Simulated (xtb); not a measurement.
xtb input (GFN2-xTB):

```bash
xtb mol.xyz --gfn 2 --sp --chrg 0 --uhf 0
```
mol.xyz:
```
5

Si     0.00000000     0.00000000     0.00000000
Cl     1.15093841     1.17921709     1.18988796
Cl    -1.17036909    -1.19282125     1.15691797
Cl     1.19576949    -1.15392888    -1.17031150
Cl    -1.17633881     1.16753303    -1.17649443
```

Output:

```
-----------------------------------------------------------
     |                   =====================                   |
     |                           x T B                           |
     |                   =====================                   |
     |                         S. Grimme                         |
     |          Mulliken Center for Theoretical Chemistry        |
     |                    University of Bonn                     |
      -----------------------------------------------------------

   xtb is free software: you can redistribute it and/or modify it under
   the terms of the GNU Lesser General Public License as published by
   the Free Software Foundation, either version 3 of the License, or
   (at your option) any later version.

   xtb is distributed in the hope that it will be useful,
   but WITHOUT ANY WARRANTY; without even the implied warranty of
   MERCHANTABILITY or FITNESS FOR A PARTICULAR PURPOSE.  See the
   GNU Lesser General Public License for more details.

   Cite this work as:
   * C. Bannwarth, E. Caldeweyher, S. Ehlert, A. Hansen, P. Pracht,
     J. Seibert, S. Spicher, S. Grimme, WIREs Comput. Mol. Sci., 2020, 11,
     e01493. DOI: 10.1002/wcms.1493

   for GFN2-xTB:
   * C. Bannwarth, S. Ehlert and S. Grimme., J. Chem. Theory Comput., 2019,
     15, 1652-1671. DOI: 10.1021/acs.jctc.8b01176
   for GFN1-xTB:
   * S. Grimme, C. Bannwarth, P. Shushkov, J. Chem. Theory Comput., 2017,
     13, 1989-2009. DOI: 10.1021/acs.jctc.7b00118
   for GFN0-xTB:
   * P. Pracht, E. Caldeweyher, S. Ehlert, S. Grimme, ChemRxiv, 2019, preprint.
     DOI: 10.26434/chemrxiv.8326202.v1
   for GFN-FF:
   * S. Spicher and S. Grimme, Angew. Chem. Int. Ed., 2020, 59, 15665-15673.
     DOI: 10.1002/anie.202004239

   for ALPB and GBSA implicit solvation:
   * S. Ehlert, M. Stahn, S. Spicher, S. Grimme, J. Chem. Theory Comput.,
     2021, 17, 4250-4261. DOI: 10.1021/acs.jctc.1c00471

   for ddCOSMO and CPCM-X implicit solvation:
   * M. Stahn, S. Ehlert, S. Grimme, J. Phys. Chem. A,
     2023, XX, XXXX-XXXX. DOI: 10.1021/acs.jpca.3c04382

   for DFT-D4:
   * E. Caldeweyher, C. Bannwarth and S. Grimme, J. Chem. Phys., 2017,
     147, 034112. DOI: 10.1063/1.4993215
   * E. Caldeweyher, S. Ehlert, A. Hansen, H. Neugebauer, S. Spicher,
     C. Bannwarth and S. Grimme, J. Chem. Phys., 2019, 150, 154122.
     DOI: 10.1063/1.5090222
   * E. Caldeweyher, J.-M. Mewes, S. Ehlert and S. Grimme, Phys. Chem. Chem. Phys.
     2020, 22, 8499-8512. DOI: 10.1039/D0CP00502A

   for sTDA-xTB:
   * S. Grimme and C. Bannwarth, J. Chem. Phys., 2016, 145, 054103.
     DOI: 10.1063/1.4959605

   in the mass-spec context:
   * V. Asgeirsson, C. Bauer and S. Grimme, Chem. Sci., 2017, 8, 4879.
[...]
 classical contributions        ...        0 min,  0.000 sec (  0.152%)
 integral evaluation            ...        0 min,  0.002 sec ( 17.526%)
 iterations                     ...        0 min,  0.006 sec ( 52.135%)
 molecular gradient             ...        0 min,  0.003 sec ( 28.172%)
 printout                       ...        0 min,  0.000 sec (  0.682%)

         :::::::::::::::::::::::::::::::::::::::::::::::::::::
         ::                     SUMMARY                     ::
         :::::::::::::::::::::::::::::::::::::::::::::::::::::
         :: total energy             -20.089087030823 Eh    ::
         :: gradient norm              0.012479864996 Eh/a0 ::
         :: HOMO-LUMO gap              6.982630951868 eV    ::
         ::.................................................::
         :: SCC energy               -20.113385471819 Eh    ::
         :: -> isotropic ES            0.030743136094 Eh    ::
         :: -> anisotropic ES          0.000990015728 Eh    ::
         :: -> anisotropic XC          0.000128300540 Eh    ::
         :: -> dispersion             -0.006930871662 Eh    ::
         :: repulsion energy           0.024298440996 Eh    ::
         :: add. restraining           0.000000000000 Eh    ::
         :: total charge              -0.000000000000 e     ::
         :::::::::::::::::::::::::::::::::::::::::::::::::::::

           -------------------------------------------------
          |                Property Printout                |
           -------------------------------------------------

    * Orbital Energies and Occupations

         #    Occupation            Energy/Eh            Energy/eV
      -------------------------------------------------------------
         1        2.0000           -1.1037365             -30.0342
       ...           ...                  ...                  ...
         4        2.0000           -1.0747411             -29.2452
         5        2.0000           -0.6971605             -18.9707
         6        2.0000           -0.5121553             -13.9365
         7        2.0000           -0.5121553             -13.9365
         8        2.0000           -0.5121553             -13.9365
         9        2.0000           -0.4743964             -12.9090
        10        2.0000           -0.4743964             -12.9090
        11        2.0000           -0.4636609             -12.6169
        12        2.0000           -0.4636609             -12.6169
Note: The following floating-point exceptions are signalling: IEEE_UNDERFLOW_FLAG IEEE_DENORMAL
normal termination of xtb
        13        2.0000           -0.4636609             -12.6169
        14        2.0000           -0.4576581             -12.4535
        15        2.0000           -0.4576581             -12.4535
        16        2.0000           -0.4576581             -12.4535 (HOMO)
        17                         -0.2010511              -5.4709 (LUMO)
        18                         -0.2010511              -5.4709
        19                         -0.2010511              -5.4709
        20                         -0.1494112              -4.0657
        21                         -0.0464203              -1.2632
        22                         -0.0464203              -1.2632
        23                         -0.0183213              -0.4985
        24                         -0.0183213              -0.4985
        25                         -0.0183213              -0.4985
        26                         -0.0132319              -0.3601
        27                         -0.0132319              -0.3601
       ...                                ...                  ...
        45                          0.6935400              18.8722
      -------------------------------------------------------------
                  HL-Gap            0.2566070 Eh            6.9826 eV
             Fermi-level           -0.3293546 Eh           -8.9622 eV

     #   Z          covCN         q      C6AA      α(0)
     1  14 Si       3.214     0.565   134.428    24.259
     2  17 Cl       0.813    -0.141   103.466    15.561
     3  17 Cl       0.813    -0.141   103.466    15.561
     4  17 Cl       0.813    -0.141   103.466    15.561
     5  17 Cl       0.813    -0.141   103.466    15.561

 Mol. C6AA /au·bohr⁶  :       2695.402903
 Mol. C8AA /au·bohr⁸  :     128154.383434
 Mol. α(0) /au        :         86.501226

Wiberg/Mayer (AO) data.
largest (>0.10) Wiberg bond orders for each atom

 ---------------------------------------------------------------------------
     #   Z sym  total        # sym  WBO       # sym  WBO       # sym  WBO
 ---------------------------------------------------------------------------
     1  14 Si   4.487 --     5 Cl   1.122     2 Cl   1.122     3 Cl   1.122
                             4 Cl   1.122
     2  17 Cl   1.319 --     1 Si   1.122
     3  17 Cl   1.319 --     1 Si   1.122
     4  17 Cl   1.319 --     1 Si   1.122
     5  17 Cl   1.319 --     1 Si   1.122
 ---------------------------------------------------------------------------

Topologies differ in total number of bonds
Writing topology from bond orders to xtbtopo.mol

molecular dipole:
                 x           y           z       tot (Debye)
 q only:       -0.000       0.000      -0.000
   full:       -0.000       0.000      -0.000       0.000
molecular quadrupole (traceless):
                xx          xy          yy          xz          yz          zz
 q only:        0.000      -0.000      -0.000       0.000      -0.000       0.000
  q+dip:        0.000      -0.000      -0.000       0.000       0.000       0.000
   full:        0.000      -0.000      -0.000       0.000       0.000       0.000

           -------------------------------------------------
          | TOTAL ENERGY              -20.089087030823 Eh   |
          | GRADIENT NORM               0.012479864996 Eh/α |
          | HOMO-LUMO GAP               6.982630951868 eV   |
           -------------------------------------------------

------------------------------------------------------------------------
------------------------------------------------------------------------
 total:
 SCF:
```
